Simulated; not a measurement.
According to plane-wave PAW PBE+D3(BJ), Rh in the fcc (Cu type) structure (Fm-3m) relaxes to a = 3.793 Å. Rh has 12 nearest neighbours from 2.68 Å (cuboctahedral).

Electronic character: metallic (no gap).

The bulk modulus is 281 GPa. The relaxed-ion elastic constants in GPa are C11 = 448, C12 = 198, C44 = 205. The elastic constants imply a Debye temperature near 507 K.

Measured, for comparison: a (Å) 3.794 [static lattice; 0 K; as given in Daniel Mejia-Rodriguez, S. B. Trickey, Physical review. B. (2018), arXiv:1807.09216] against 3.793; B₀ (GPa) 271 [static lattice; 0 K; as given in H. Levämäki, M. P. J. Punkkinen, K. Kokko et al., Physical Review B (2014), arXiv:1402.3671] against 281; C11 (GPa) 413 [temperature not stated; as given in Michael J. Mehl, Dimitrios A. Papaconstantopoulos, Physical review. B, Condensed matter (1996), arXiv:mtrl-th/9602003] against 448. The calculation is for a static lattice.

Symmetry was held in the PBE+D3(BJ) relaxation. No spin polarisation was allowed. The pairwise dispersion correction was not fitted to metals. As this level gives no gap, shear constants depend on the k-mesh and smearing (Fermi–Dirac, 0.1 eV here). On the denser mesh and wider smearing of the elastic run this cell carries a stress of 0.4 GPa. Scalar-relativistic: spin–orbit coupling is off unless named, which matters more the heavier the elements.

Potentials: the earlier of the program's two PAW sets.
